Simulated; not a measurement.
BeSe (zinc blende, F-43m) is relaxed with the unnamed program at the PBE level (PAW). What lattice parameters of the conventional cell result?

a = 5.178 Å.

Is it a metal or does it have a gap at this level?

A gap of 2.67 eV, indirect.

Measured, for comparison: gap (eV) 4.00 [temperature not stated; as given in arXiv:1807.05623] against 2.67 (no spin–orbit coupling); a (Å) 5.139 [temperature not stated; as given in Fabio Bernardini, Maria Peressi, Vincenzo Fiorentini, Physical review. B, Condensed matter (2000), arXiv:cond-mat/0007180] against 5.178. The calculation is for a static lattice.

Symmetry was held in the PBE relaxation. Scalar-relativistic: spin–orbit coupling is off unless named, which matters more the heavier the elements.

Potentials: the later of the program's two PAW sets.
